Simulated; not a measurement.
# HO− with CH₃Cl: structure and interaction energy, part 2 of 4

Gaussian basis. The steps go on from the part before.

**9. wB97M-V/def2-TZVPPD**

The inputs:

ab/in.yaml

```yaml
crystal:
  periodic: [false, false, false]
  atoms:
    - {symbol: O, position_ang: [0.368653, 0.287761, -2.914965]}
    - {symbol: H, position_ang: [-0.353086, -0.287036, -3.190529]}
    - {symbol: C, position_ang: [-0.014454, -0.008659, 1.360648]}
    - {symbol: Cl, position_ang: [0.128924, 0.100981, -0.441756]}
    - {symbol: H, position_ang: [-0.467624, 0.904631, 1.752396]}
    - {symbol: H, position_ang: [0.976242, -0.134803, 1.802652]}
    - {symbol: H, position_ang: [-0.638556, -0.862975, 1.631554]}
basis:
  gaussian: {orbitals: "def2-TZVPPD.json"}
total_charge: -1
hamiltonian: {xc: {name: wB97M-V}}
```

a/in.yaml

```yaml
crystal:
  periodic: [false, false, false]
  atoms:
    - {symbol: O, position_ang: [0.368653, 0.287761, -2.914965]}
    - {symbol: H, position_ang: [-0.353086, -0.287036, -3.190529]}
basis:
  gaussian:
    orbitals: "def2-TZVPPD.json"
    ghost_atoms:
      - {symbol: C, position_ang: [-0.014454, -0.008659, 1.360648]}
      - {symbol: Cl, position_ang: [0.128924, 0.100981, -0.441756]}
      - {symbol: H, position_ang: [-0.467624, 0.904631, 1.752396]}
      - {symbol: H, position_ang: [0.976242, -0.134803, 1.802652]}
      - {symbol: H, position_ang: [-0.638556, -0.862975, 1.631554]}
total_charge: -1
hamiltonian: {xc: {name: wB97M-V}}
```

b/in.yaml

```yaml
crystal:
  periodic: [false, false, false]
  atoms:
    - {symbol: C, position_ang: [-0.014454, -0.008659, 1.360648]}
    - {symbol: Cl, position_ang: [0.128924, 0.100981, -0.441756]}
    - {symbol: H, position_ang: [-0.467624, 0.904631, 1.752396]}
    - {symbol: H, position_ang: [0.976242, -0.134803, 1.802652]}
    - {symbol: H, position_ang: [-0.638556, -0.862975, 1.631554]}
basis:
  gaussian:
    orbitals: "def2-TZVPPD.json"
    ghost_atoms:
      - {symbol: O, position_ang: [0.368653, 0.287761, -2.914965]}
      - {symbol: H, position_ang: [-0.353086, -0.287036, -3.190529]}
hamiltonian: {xc: {name: wB97M-V}}
```

The same command starts each run, in its folder.

On the command line:

```sh
> dft run in.yaml --threads 2 --pin off --events-out ev --progress --plain --max-ram 5222MiB
```

Log of ab, shortened:

```text
Functional definition: wB97M-V
  name "wB97M-V"
  cite "Mardirossian & Head-Gordon, J. Chem. Phys. 144, 214110 (2016) doi:10.1063/1.4952647"
  cite "Becke, J. Chem. Phys. 107, 8554 (1997) doi:10.1063/1.475007"
  cite "Vydrov & Van Voorhis, J. Chem. Phys. 133, 244103 (2010) doi:10.1063/1.3521275"
  # Of w^i u^j: cxij and so on, Table III.
[...]
  gx(w, u) = 1 - cx + cx01*u + cx10*w
[...]
      + integral(e_c_pw_mod_opposite_spin*gos(b97_w_opposite, b97_u_opposite)) + vv10(b, c)
921 factors; their error is unknown
257 factors; integrals over basis functions are off by at most 3.7e-5 eV
[...]
mean field -15670.96303502 eV, -575.8972693769 hartree, gradient 6.3e-5 eV, S^2 0.000000; 0 other end points of the search recorded, 0 dependent functions left out
reference -15670.96309951 eV, -575.8972717467 hartree; 18, 18 occupied and 178, 178 virtual orbitals, 921 factors
Total energy: -15670.96309951 eV, -575.8972717467 hartree
```

Output in a, shortened:

```text
[... 5 set-up lines as earlier in the session ...]
  # Of w^i u^j: cxij and so on, Table III.
[...]
  gx(w, u) = 1 - cx + cx01*u + cx10*w
[...]
      + integral(e_c_pw_mod_opposite_spin*gos(b97_w_opposite, b97_u_opposite)) + vv10(b, c)
878 factors; their error is unknown
253 factors; integrals over basis functions are off by at most 3.7e-5 eV
[...]
mean field -2062.83455641 eV, -75.8077717088 hartree, gradient 4.1e-5 eV, S^2 0.000000; 0 other end points of the search recorded, 0 dependent functions left out
reference -2062.83462295 eV, -75.8077741538 hartree; 5, 5 occupied and 191, 191 virtual orbitals, 878 factors
Total energy: -2062.83462295 eV, -75.8077741538 hartree
```

b printed, shortened:

```text
[... 5 set-up lines as earlier in the session ...]
  # Of w^i u^j: cxij and so on, Table III.
[...]
  gx(w, u) = 1 - cx + cx01*u + cx10*w
[...]
      + integral(e_c_pw_mod_opposite_spin*gos(b97_w_opposite, b97_u_opposite)) + vv10(b, c)
912 factors; their error is unknown
258 factors; integrals over basis functions are off by at most 3.0e-5 eV
[...]
mean field -13608.04635708 eV, -500.0864797577 hartree, gradient 6.6e-5 eV, S^2 0.000000; 0 other end points of the search recorded, 0 dependent functions left out
reference -13608.04642495 eV, -500.0864822518 hartree; 13, 13 occupied and 183, 183 virtual orbitals, 912 factors
Total energy: -13608.04642495 eV, -500.0864822518 hartree
```

They took 6 s (ab), 4.5 s (a), 4.4 s (b) on 2 threads of Intel Xeon Platinum 8223CL at 3.00GHz, shared host; peak memory 0.47 GiB.

Interaction energy, ab − a − b: -82 meV.

**10. B2PLYP/def2-TZVPPD**

The same edit goes into each in.yaml of step 9 (ab, a, b):

```diff
-hamiltonian: {xc: {name: wB97M-V}}
+hamiltonian: {xc: {name: B2PLYP}}
```

Each run has its own folder and the same command.

On the command line:

```sh
> dft run in.yaml --threads 2 --pin off --events-out ev --progress --plain --max-ram 5222MiB
```

ab printed, shortened:

```text
Functional definition: B2PLYP
  name "B2PLYP"
  cite "Grimme, J. Chem. Phys. 124, 034108 (2006) doi:10.1063/1.2148954"
[... 2 set-up lines as earlier in the session ...]
[...]
1127 factors; integrals over basis functions are off by at most 1.0e-3 eV
[...]
mean field -15661.21363855 eV, -575.5389856649 hartree, gradient 8.7e-6 eV, S^2 0.000000; 1 other end points of the search recorded, 0 dependent functions left out
7 core orbitals not correlated: weight in the atoms' cores, before any rotation towards them, 1.000 or more for the frozen orbitals, at most 0.000 for the correlated occupied ones
reference -15661.21380961 eV, -575.5389919511 hartree; 11, 11 occupied and 178, 178 virtual orbitals, 1127 factors
second order -22.33444623 eV of doubles, -0.00000000 eV of singles
Total energy: -15667.24411009 eV, -575.7606014063 hartree
```

Output in a, shortened:

```text
[... 5 set-up lines as earlier in the session ...]
[...]
1131 factors; integrals over basis functions are off by at most 1.0e-3 eV
[...]
mean field -2059.73071599 eV, -75.6937076770 hartree, gradient 6.7e-6 eV, S^2 0.000000; 0 other end points of the search recorded, 0 dependent functions left out
1 core orbitals not correlated: weight in the atoms' cores, before any rotation towards them, 1.000 or more for the frozen orbitals, at most 0.000 for the correlated occupied ones
reference -2059.73086298 eV, -75.6937130786 hartree; 4, 4 occupied and 191, 191 virtual orbitals, 1131 factors
second order -9.54590388 eV of doubles, -0.00000000 eV of singles
Total energy: -2062.30825702 eV, -75.7884305628 hartree
```

b printed, shortened:

```text
[... 5 set-up lines as earlier in the session ...]
[...]
1133 factors; integrals over basis functions are off by at most 1.0e-3 eV
[...]
mean field -13601.51545697 eV, -499.8464736054 hartree, gradient 2.0e-6 eV, S^2 0.000000; 0 other end points of the search recorded, 0 dependent functions left out
6 core orbitals not correlated: weight in the atoms' cores, before any rotation towards them, 1.000 or more for the frozen orbitals, at most 0.000 for the correlated occupied ones
reference -13601.51560842 eV, -499.8464791712 hartree; 7, 7 occupied and 183, 183 virtual orbitals, 1133 factors
second order -12.39651423 eV of doubles, -0.00000000 eV of singles
Total energy: -13604.86266727 eV, -499.9694813149 hartree
```

Times: 5 s (ab), 2.9 s (a), 3.4 s (b) on 2 threads of Intel Xeon Platinum 8223CL at 3.00GHz, shared host.

Interaction energy, ab − a − b: -73 meV.

**11. BLYP-D4/def2-TZVPPD**

The same edit goes into each in.yaml of step 10 (ab, a, b):

```diff
-hamiltonian: {xc: {name: B2PLYP}}
+hamiltonian: {xc: {name: BLYP}, dispersion: d4}
```

One command serves all of them, each in its own folder.

On the command line:

```sh
> dft run in.yaml --threads 2 --pin off --events-out ev --progress --plain --max-ram 5222MiB
```

ab printed, shortened:

```text
Functional definition: BLYP
  name "BLYP"
[... 2 set-up lines as earlier in the session ...]
[...]
918 factors; their error is unknown
[...]
mean field -15672.38701541 eV, -575.9495996909 hartree, gradient 8.4e-5 eV, S^2 0.000000; 0 other end points of the search recorded, 0 dependent functions left out
reference -15672.38738162 eV, -575.9496131488 hartree; 18, 18 occupied and 178, 178 virtual orbitals, 918 factors
Total energy: -15672.60335427 eV, -575.9575499973 hartree
```

Output in a, shortened:

```text
[... 4 set-up lines as earlier in the session ...]
[...]
878 factors; their error is unknown
[...]
mean field -2063.47935769 eV, -75.8314677184 hartree, gradient 1.6e-5 eV, S^2 0.000000; 0 other end points of the search recorded, 0 dependent functions left out
reference -2063.47972561 eV, -75.8314812395 hartree; 5, 5 occupied and 191, 191 virtual orbitals, 878 factors
Total energy: -2063.49083555 eV, -75.8318895222 hartree
```

Log of b, shortened:

```text
[... 4 set-up lines as earlier in the session ...]
[...]
909 factors; their error is unknown
[...]
mean field -13608.75623807 eV, -500.1125674028 hartree, gradient 1.4e-5 eV, S^2 0.000000; 0 other end points of the search recorded, 0 dependent functions left out
reference -13608.75658019 eV, -500.1125799754 hartree; 13, 13 occupied and 183, 183 virtual orbitals, 909 factors
Total energy: -13608.87396867 eV, -500.1168939224 hartree
```

Times: 1.9 s (ab), 1.6 s (a), 1.8 s (b) on 2 threads of Intel Xeon Platinum 8223CL at 3.00GHz, shared host.

E(ab) − E(a) − E(b) = -239 meV.

**12. revPBE-D4/def2-TZVPPD**

The same edit goes into each in.yaml of step 11 (ab, a, b):

```diff
-hamiltonian: {xc: {name: BLYP}, dispersion: d4}
+hamiltonian: {xc: {name: revPBE}, dispersion: d4}
```

Each run has its own folder and the same command.

On the command line:

```sh
> dft run in.yaml --threads 2 --pin off --events-out ev --progress --plain --max-ram 5222MiB
```

Output in ab, shortened:

```text
Functional definition: revPBE
  name "revPBE"
  cite "Zhang & Yang, Phys. Rev. Lett. 80, 890 (1998) doi:10.1103/PhysRevLett.80.890"
[... 1 set-up line as earlier in the session ...]
[...]
918 factors; their error is unknown
[...]
mean field -15670.12084906 eV, -575.8663196136 hartree, gradient 1.2e-5 eV, S^2 0.000000; 0 other end points of the search recorded, 0 dependent functions left out
reference -15670.12091622 eV, -575.8663220815 hartree; 18, 18 occupied and 178, 178 virtual orbitals, 918 factors
Total energy: -15670.45990357 eV, -575.8787796368 hartree
```

Output in a, shortened:

```text
[... 4 set-up lines as earlier in the session ...]
[...]
878 factors; their error is unknown
[...]
mean field -2063.05908330 eV, -75.8160229195 hartree, gradient 1.2e-5 eV, S^2 0.000000; 0 other end points of the search recorded, 0 dependent functions left out
reference -2063.05915842 eV, -75.8160256801 hartree; 5, 5 occupied and 191, 191 virtual orbitals, 878 factors
Total energy: -2063.08129196 eV, -75.8168390727 hartree
```

Output in b, shortened:

```text
[... 4 set-up lines as earlier in the session ...]
[...]
909 factors; their error is unknown
[...]
mean field -13606.91963140 eV, -500.0450733527 hartree, gradient 9.3e-6 eV, S^2 0.000000; 0 other end points of the search recorded, 0 dependent functions left out
reference -13606.91970207 eV, -500.0450759495 hartree; 13, 13 occupied and 183, 183 virtual orbitals, 909 factors
Total energy: -13607.10874198 eV, -500.0520230384 hartree
```

Times: 1.7 s (ab), 1.6 s (a), 1.5 s (b) on 2 threads of Intel Xeon Platinum 8223CL at 3.00GHz, shared host.

Interaction energy, ab − a − b: -270 meV.

**13. B97M-V/def2-TZVPPD**

The same edit goes into each in.yaml of step 12 (ab, a, b):

```diff
-hamiltonian: {xc: {name: revPBE}, dispersion: d4}
+hamiltonian: {xc: {name: B97M-V}}
```

Each run has its own folder and the same command.

On the command line:

```sh
> dft run in.yaml --threads 2 --pin off --events-out ev --progress --plain --max-ram 5222MiB
```

Output in ab, shortened:

```text
Functional definition: B97M-V
  name "B97M-V"
  cite "Mardirossian & Head-Gordon, J. Chem. Phys. 142, 074111 (2015) doi:10.1063/1.4907719"
[... 2 set-up lines as earlier in the session ...]
  # Of w^i u^j: cxij and so on, Table III.
[...]
  gx(w, u) = cx00 + cx01*u + cx02*u^2 + (cx10 + cx11*u)*w
[...]
  gos(w, u) = cos00 + cos01*u + cos03*u^3 + cos10*w + cos32*w^3*u^2
[...]
      + integral(e_c_pw_mod_opposite_spin*gos(b97_w_opposite, b97_u_opposite)) + vv10(b, c)
918 factors; their error is unknown
[...]
mean field -15669.17665767 eV, -575.8316212200 hartree, gradient 3.3e-5 eV, S^2 0.000000; 0 other end points of the search recorded, 0 dependent functions left out
reference -15669.17673833 eV, -575.8316241842 hartree; 18, 18 occupied and 178, 178 virtual orbitals, 918 factors
Total energy: -15669.17673833 eV, -575.8316241842 hartree
```

Output in a, shortened:

```text
[... 5 set-up lines as earlier in the session ...]
  # Of w^i u^j: cxij and so on, Table III.
[...]
  gx(w, u) = cx00 + cx01*u + cx02*u^2 + (cx10 + cx11*u)*w
[...]
  gos(w, u) = cos00 + cos01*u + cos03*u^3 + cos10*w + cos32*w^3*u^2
[...]
      + integral(e_c_pw_mod_opposite_spin*gos(b97_w_opposite, b97_u_opposite)) + vv10(b, c)
878 factors; their error is unknown
[...]
mean field -2062.79378852 eV, -75.8062735164 hartree, gradient 1.9e-5 eV, S^2 0.000000; 0 other end points of the search recorded, 0 dependent functions left out
reference -2062.79387833 eV, -75.8062768166 hartree; 5, 5 occupied and 191, 191 virtual orbitals, 878 factors
Total energy: -2062.79387833 eV, -75.8062768166 hartree
```

Log of b, shortened:

```text
[... 5 set-up lines as earlier in the session ...]
  # Of w^i u^j: cxij and so on, Table III.
[...]
  gx(w, u) = cx00 + cx01*u + cx02*u^2 + (cx10 + cx11*u)*w
[...]
  gos(w, u) = cos00 + cos01*u + cos03*u^3 + cos10*w + cos32*w^3*u^2
[...]
      + integral(e_c_pw_mod_opposite_spin*gos(b97_w_opposite, b97_u_opposite)) + vv10(b, c)
909 factors; their error is unknown
[...]
mean field -13606.17620880 eV, -500.0177530758 hartree, gradient 2.5e-5 eV, S^2 0.000000; 0 other end points of the search recorded, 0 dependent functions left out
reference -13606.17628740 eV, -500.0177559642 hartree; 13, 13 occupied and 183, 183 virtual orbitals, 909 factors
Total energy: -13606.17628740 eV, -500.0177559642 hartree
```

They took 5.5 s (ab), 10 s (a), 5.5 s (b) on 2 threads of Intel Xeon Platinum 8223CL at 3.00GHz, shared host.

E(ab) − E(a) − E(b) = -207 meV.

**14. HSE06-D4/def2-TZVPPD**

The same edit goes into each in.yaml of step 13 (ab, a, b):

```diff
-hamiltonian: {xc: {name: B97M-V}}
+hamiltonian: {xc: hse06, dispersion: d4}
```

The same command starts each run, in its folder.

On the command line:

```sh
> dft run in.yaml --threads 2 --pin off --events-out ev --progress --plain --max-ram 5222MiB
```

Log of ab, shortened:

```text
Functional definition: HSE06
  name "HSE06"
  cite "Heyd, Scuseria & Ernzerhof, J. Chem. Phys. 118, 8207 (2003) doi:10.1063/1.1564060"
  cite "Krukau, Vydrov, Izmaylov & Scuseria, J. Chem. Phys. 125, 224106 (2006) doi:10.1063/1.2404663"
  cite "Heyd & Scuseria, J. Chem. Phys. 120, 7274 (2004) doi:10.1063/1.1668634"
  cite "Ernzerhof & Perdew, J. Chem. Phys. 109, 3313 (1998) doi:10.1063/1.476928"
[...]
928 factors; their error is unknown
88 factors; integrals over basis functions are off by at most 5.7e-6 eV
[...]
mean field -15664.95350825 eV, -575.6764233415 hartree, gradient 6.0e-5 eV, S^2 0.000000; 0 other end points of the search recorded, 0 dependent functions left out
reference -15664.95356287 eV, -575.6764253487 hartree; 18, 18 occupied and 178, 178 virtual orbitals, 928 factors
Total energy: -15665.02591725 eV, -575.6790843229 hartree
```

a printed, shortened:

```text
[... 6 set-up lines as earlier in the session ...]
[...]
878 factors; their error is unknown
88 factors; integrals over basis functions are off by at most 1.4e-5 eV
[...]
mean field -2061.11265122 eV, -75.7444928602 hartree, gradient 7.8e-5 eV, S^2 0.000000; 0 other end points of the search recorded, 0 dependent functions left out
reference -2061.11271402 eV, -75.7444951678 hartree; 5, 5 occupied and 191, 191 virtual orbitals, 878 factors
Total energy: -2061.11602727 eV, -75.7446169274 hartree
```

Log of b, shortened:

```text
[... 6 set-up lines as earlier in the session ...]
[...]
919 factors; their error is unknown
84 factors; integrals over basis functions are off by at most 8.1e-6 eV
[...]
mean field -13603.67380399 eV, -499.9257913952 hartree, gradient 6.7e-5 eV, S^2 0.000000; 0 other end points of the search recorded, 0 dependent functions left out
reference -13603.67385705 eV, -499.9257933453 hartree; 13, 13 occupied and 183, 183 virtual orbitals, 919 factors
Total energy: -13603.71142797 eV, -499.9271740512 hartree
```

They took 2.5 s (ab), 1.9 s (a), 2.2 s (b) on 2 threads of Intel Xeon Platinum 8223CL at 3.00GHz, shared host.

E(ab) − E(a) − E(b) = -198 meV.

**15. CCSD(T)/def2-TZVPPD**

Each input of step 14 (ab, a, b) changes in the same lines:

```diff
-hamiltonian: {xc: hse06, dispersion: d4}
+correlation: {method: ccsd_t}
```

One command serves all of them, each in its own folder.

On the command line:

```sh
> dft run in.yaml --threads 2 --pin off --events-out ev --progress --plain --max-ram 5222MiB
```

ab printed, shortened:

```text
Functional definition: HF
  name "HF"
  cite "Fock, Z. Phys. 61, 126 (1930) doi:10.1007/BF01340294"
[... 1 set-up line as earlier in the session ...]
[...]
1127 factors; integrals over basis functions are off by at most 1.0e-3 eV
[...]
mean field -15634.26983788 eV, -574.5488192535 hartree, gradient 5.6e-6 eV, S^2 0.000000; 0 other end points of the search recorded, 0 dependent functions left out
7 core orbitals not correlated: weight in the atoms' cores, before any rotation towards them, 1.000 or more for the frozen orbitals, at most 0.000 for the correlated occupied ones
reference -15634.26983788 eV, -574.5488192535 hartree; 11, 11 occupied and 178, 178 virtual orbitals, 1127 factors
second order -18.19103099 eV of doubles, -0.00000000 eV of singles
cycle   1  -18.28224057 eV  change   -9.1e-2 eV  update   1.3e-1
[...]
cycle  14  -18.88182016 eV  change   -1.4e-6 eV  update   9.1e-6
perturbative correction -0.80835797 eV, -0.0297066075 hartree
Total energy: -15653.96001602 eV, -575.2724199534 hartree
```

a printed, shortened:

```text
[... 4 set-up lines as earlier in the session ...]
[...]
1131 factors; integrals over basis functions are off by at most 1.0e-3 eV
[...]
mean field -2052.15568158 eV, -75.4153302971 hartree, gradient 1.7e-6 eV, S^2 0.000000; 0 other end points of the search recorded, 0 dependent functions left out
1 core orbitals not correlated: weight in the atoms' cores, before any rotation towards them, 1.000 or more for the frozen orbitals, at most 0.000 for the correlated occupied ones
reference -2052.15568158 eV, -75.4153302971 hartree; 4, 4 occupied and 191, 191 virtual orbitals, 1131 factors
second order -7.74663418 eV of doubles, -0.00000000 eV of singles
cycle   1  -7.33556978 eV  change    4.1e-1 eV  update   1.1e-1
[...]
cycle  15  -7.62453722 eV  change    2.6e-6 eV  update   6.9e-6
perturbative correction -0.32291619 eV, -0.0118669510 hartree
Total energy: -2060.10313499 eV, -75.7073938227 hartree
```

b printed, shortened:

```text
[... 4 set-up lines as earlier in the session ...]
[...]
1133 factors; integrals over basis functions are off by at most 1.0e-3 eV
[...]
mean field -13582.31114810 eV, -499.1407282714 hartree, gradient 1.9e-6 eV, S^2 0.000000; 0 other end points of the search recorded, 0 dependent functions left out
6 core orbitals not correlated: weight in the atoms' cores, before any rotation towards them, 1.000 or more for the frozen orbitals, at most 0.000 for the correlated occupied ones
reference -13582.31114810 eV, -499.1407282714 hartree; 7, 7 occupied and 183, 183 virtual orbitals, 1133 factors
second order -10.22551898 eV of doubles, -0.00000000 eV of singles
cycle   1  -10.78597231 eV  change   -5.6e-1 eV  update   6.0e-2
[...]
cycle   8  -11.07437969 eV  change   -1.2e-5 eV  update   1.5e-5
perturbative correction -0.43785176 eV, -0.0160907554 hartree
Total energy: -13593.82337955 eV, -499.5637949740 hartree
```

They took 42 s (ab), 16 s (a), 18 s (b) on 2 threads of Intel Xeon Platinum 8223CL at 3.00GHz, shared host; peak memory 2.3 GiB.

Interaction energy, ab − a − b: -34 meV.

[end of part 2 of 4]
